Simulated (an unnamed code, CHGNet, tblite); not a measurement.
**Tetradymite Bi2Te3: properties by level of theory**

Reference values: lattice constant a 4.386 Å (measured, temperature not stated, no zero-point or thermal correction; as tabulated in Luo et al. (2012), arXiv:1308.1523); lattice parameter c 30.497 Å (measured, temperature not stated, no zero-point or thermal correction; as tabulated in Luo et al. (2012), arXiv:1308.1523); formation enthalpy -0.163 ± 0.004 eV/atom (measured, 298 K, copied from a table, unchecked, not corrected to a static lattice; as tabulated in Wang et al. (2021), doi:10.1038/s41598-021-94550-5).

```csv
level (code),equilibrium lattice constant a (Å),lattice parameter c (Å),formation enthalpy (eV/atom)
GFN1-xTB (tblite),4.273,28.995,-0.412
CHGNet 0.3.0,4.427,37.626,-0.462
PBEsol (unnamed code),4.381,30.310,-0.225
PBE-D4 (unnamed code),4.385,30.303,-0.235
```

Differences from the reference values (errors of the level alone only where the reference is corrected to a static lattice):

| level | lattice constant a (%) | lattice parameter c (%) | formation enthalpy (eV/atom) |
|---|---|---|---|
| GFN1-xTB | -2.58 | -4.93 | -0.249 |
| CHGNet 0.3.0 | +0.93 | +23 | -0.299 |
| PBEsol | -0.11 | -0.61 | -0.062 |
| PBE-D4 | -0.02 | -0.64 | -0.072 |

Nearest: lattice constant a, not ranked (reference at room or unstated temperature); lattice parameter c, not ranked (reference at room or unstated temperature); formation enthalpy, not ranked (one source). Empirical potentials aren't ranked on values they can be fitted to.

Machine-learned potentials (CHGNet 0.3.0) are trained on DFT data: a solid inside that data is no test of them.

Caveats: the cell comes from a level without a dispersion term, which matters for the spacing of layers, chains or molecules (PBEsol); the layers moved far apart, and c is only loosely determined: the relaxation behind the formation enthalpy ended at a clearly shorter c than the one listed (CHGNet 0.3.0); the cell moved over 20 % in volume from its start (CHGNet 0.3.0); the energies of CHGNet 0.3.0 can hold anion corrections fitted to measured formation enthalpies (CHGNet 0.3.0); the method was fitted mainly to molecules (GFN1-xTB); the run uses a supercell at the zone centre in place of a k mesh (GFN1-xTB). The unnamed code's density-functional and Hartree–Fock values are scalar-relativistic unless marked +SOC, with PAW data made under PBE.

Differences are worked out from the printed values.

The computed numbers hold no vibrational effects or thermal expansion; GFN1-xTB's energies are free energies with the electrons at 1000 K.

The unnamed code is an electronic-structure program.
